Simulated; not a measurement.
# B2H (quartet): one geometry, many settings at distance B1–B2 = 4.018 Å

Aim: run B2H (quartet) at one geometry under a spread of methods and options, and see what each costs and gives.

Method: the settings change from run to run; program: unnamed code, Gaussian basis.

22 further runs of the same task are left out: 15 that didn't finish, 7 set aside as unsound or not needed.

## 1. The geometry

The geometry derives from a PBE0/def2-TZVP stationary point (not a proven minimum). One bond is set to the value named and the two fragments are kept rigid.

3 atoms, charge 0, spin multiplicity 4.

Atoms are counted from 1 here; the program's logs count them from 0.

Bond lengths: B1–H3 1.178 Å.

Geometry (Å):

```xyz
3

B     0.0000    0.0000    0.9466
B     0.0000    0.0000   -3.0714
H     0.0000    0.0000    2.1248
```

## 2. HF/STO-3G

in.yaml reads:

```yaml
crystal:
  periodic: [false, false, false]
  atoms:
    - {symbol: B, position_ang: [0.000000, 0.000000, 0.946584]}
    - {symbol: B, position_ang: [0.000000, 0.000000, -3.071416]}
    - {symbol: H, position_ang: [0.000000, 0.000000, 2.124831]}
basis:
  gaussian: {orbitals: STO-3G}
magnetization: {spin_polarized: true, initial_magnetization: 3}
hamiltonian: {xc: hf}
output: {orbitals: {seedname: orbitals}}
```

The run is started by

```bash
dft run in.yaml --threads 1 --pin off --events-out ev --progress --plain --max-ram 2393MiB
```

Output:

```text
Functional definition: HF
  name "HF"
  cite "Fock, Z. Phys. 61, 126 (1930) doi:10.1007/BF01340294"
  parent pbe
  exchange = exact_x
  correlation = 0
131 factors; integrals over basis functions are off by at most 2.8e-5 eV
mean field evaluation 1: about -1320.7382 eV, gradient 9.3e0 eV
mean field evaluation 2: about -1320.7474 eV, gradient 9.2e0 eV
mean field evaluation 4: about -1318.8148 eV, gradient 1.4e1 eV
mean field evaluation 8: about -1325.5050 eV, gradient 4.2e0 eV
mean field evaluation 16: about -1325.8410 eV, gradient 1.0e-2 eV
mean field evaluation 32: about -1330.6422 eV, gradient 1.3e-5 eV
mean field evaluation 64: about -1330.6366 eV, gradient 7.1e-3 eV
mean field evaluation 96: about -1327.0246 eV, gradient 9.8e0 eV
mean field evaluation 128: about -1330.6422 eV, gradient 1.4e-2 eV
mean field evaluation 160: about -1326.7673 eV, gradient 3.2e0 eV
mean field evaluation 192: about -1318.8434 eV, gradient 1.4e1 eV
mean field -1330.64216988 eV, -48.9001978015 hartree, gradient 3.1e-6 eV, S^2 3.750620; 6 other end points of the search recorded, 0 dependent functions left out
reference -1330.64216988 eV, -48.9001978015 hartree; 7, 4 occupied and 4, 7 virtual orbitals, 131 factors
Total energy: -1330.64216988 eV, -48.9001978015 hartree
```

It took 0.15 s on 1 thread of Arm Neoverse V1, shared host.

From the report: ⟨S²⟩ of the determinant 3.751 (pure quartet: 3.75).

## 3. CISD/pcseg-2

in.yaml reads:

```yaml
crystal:
  periodic: [false, false, false]
  atoms:
    - {symbol: B, position_ang: [0.000000, 0.000000, 0.946584]}
    - {symbol: B, position_ang: [0.000000, 0.000000, -3.071416]}
    - {symbol: H, position_ang: [0.000000, 0.000000, 2.124831]}
basis:
  gaussian: {orbitals: pcseg-2}
magnetization: {spin_polarized: false, initial_magnetization: 3}
correlation: {active_space: {ras: {orbitals: [2, 3, 67], electrons: 7, max_holes: 2, max_particles: 2}, fixed_orbitals: true}}
accuracy: high
```

Launched as before.

Output, cut to the lines that bear on the results:

```text
Functional definition: HF
  name "HF"
  cite "Fock, Z. Phys. 61, 126 (1930) doi:10.1007/BF01340294"
  parent pbe
[...]
991 factors; integrals over basis functions are off by at most 1.7e-8 eV
[...]
mean field -1350.76156581 eV, -49.6395719644 hartree, gradient 3.0e-8 eV, S^2 3.750000; 16 other end points of the search recorded, 0 dependent functions left out
reference -1350.76156581 eV, -49.6395719644 hartree; 7, 4 occupied and 67, 70 virtual orbitals, 991 factors
state -1354.11284665 eV, -49.7627292637 hartree
Total energy: -1354.11284665 eV, -49.7627292637 hartree
```

Wall time 14 s (1 thread of Arm Neoverse V1, shared host).

From the report: 65,234 determinants.

## 4. NEVPT2(5,6)/6-31G

in.yaml reads:

```yaml
crystal:
  periodic: [false, false, false]
  atoms:
    - {symbol: B, position_ang: [0.000000, 0.000000, 0.946584]}
    - {symbol: B, position_ang: [0.000000, 0.000000, -3.071416]}
    - {symbol: H, position_ang: [0.000000, 0.000000, 2.124831]}
basis:
  gaussian: {orbitals: 6-31G, fitting: {mean_field: def2-universal-jkfit}}
magnetization: {spin_polarized: false, initial_magnetization: 3}
correlation: {method: sc_nevpt2, electrons: valence, active_space: {window: {electrons: 5, orbitals: 6}}}
scf: {lower_state_search: off}
```

Launched as before.

Output, cut to the lines that bear on the results:

```text
Functional definition: HF
  name "HF"
  cite "Fock, Z. Phys. 61, 126 (1930) doi:10.1007/BF01340294"
  parent pbe
[...]
168 factors; integrals over basis functions are off by at most 4.8e-2 eV
[...]
mean field -1350.25029274 eV, -49.6207830256 hartree, gradient 2.1e-7 eV, S^2 3.750000; 0 other end points of the search recorded, 0 dependent functions left out
reference -1350.25029274 eV, -49.6207830256 hartree; 7, 4 occupied and 13, 16 virtual orbitals, 168 factors
state -1351.18293014 eV, -49.6550568179 hartree
state -1351.18293014 eV, -49.6550568179 hartree; corrected -1351.91479852 eV, -49.6819524850 hartree
Total energy: -1351.91479852 eV, -49.6819524850 hartree
Checks for a lower state left out: stability, starts, cluster_reference, orbital_swaps, neighbouring_geometries, increment
```

Wall time 0.15 s (1 thread of Arm Neoverse V1, shared host).

From the report: 28 determinants; active occupations 1.89, 1.00, 1.00, 1.00, 0.06, 0.05.

## 5. NEVPT4(SD)(3,9)/6-31G

in.yaml reads:

```yaml
crystal:
  periodic: [false, false, false]
  atoms:
    - {symbol: B, position_ang: [0.000000, 0.000000, 0.946584]}
    - {symbol: B, position_ang: [0.000000, 0.000000, -3.071416]}
    - {symbol: H, position_ang: [0.000000, 0.000000, 2.124831]}
basis:
  gaussian: {orbitals: 6-31G}
magnetization: {spin_polarized: false, initial_magnetization: 3}
correlation: {method: fic_nevpt4_sd, electrons: outside_noble_gas, active_space: {window: {electrons: 3, orbitals: 9}}}
```

Launched as before.

Output, cut to the lines that bear on the results:

```text
Functional definition: HF
  name "HF"
  cite "Fock, Z. Phys. 61, 126 (1930) doi:10.1007/BF01340294"
  parent pbe
[...]
284 factors; integrals over basis functions are off by at most 2.6e-4 eV
[...]
mean field -1350.25047105 eV, -49.6207895784 hartree, gradient 1.0e-6 eV, S^2 3.750000; 16 other end points of the search recorded, 0 dependent functions left out
reference -1350.25047105 eV, -49.6207895784 hartree; 7, 4 occupied and 13, 16 virtual orbitals, 284 factors
state -1350.31860200 eV, -49.6232933446 hartree
state -1350.31860200 eV, -49.6232933446 hartree; corrected -1352.06078087 eV, -49.6873172374 hartree
Total energy: -1352.06078087 eV, -49.6873172374 hartree
```

Wall time 12 s (1 thread of Arm Neoverse V1, shared host); peak memory 0.3 GiB.

From the report: 27 determinants; active occupations 1.00, 0.53, 0.53, 0.47, 0.47, 0.00, 0.00, 0.00, 0.00.

## 6. All runs side by side

Where basis and cores are those of an earlier FCI/6-31G run (-1352.3237 eV), and the state is the same kind, the miss against it is given.

```
                level         correlated  functions  energy (eV)  from FCI (meV)    time
            HF/STO-3G                            11   -1330.6422                  0.15 s
         CISD/pcseg-2            valence         74   -1354.1128                    14 s
    NEVPT2(5,6)/6-31G            valence         20   -1351.9148                  0.15 s
NEVPT4(SD)(3,9)/6-31G  outside noble gas         20   -1352.0608           262.9    12 s
```

## 7. What came out

| quantity | value |
| --- | --- |
| runs | 4 |
| quickest | HF/STO-3G, 0.15 s |
| slowest | CISD/pcseg-2, 14 s |

Total energies in different bases, with other cores or another treatment of relativity can't be set against each other. CISD/pcseg-2 took 94 times as long as HF/STO-3G; the jobs differ in more than the method.
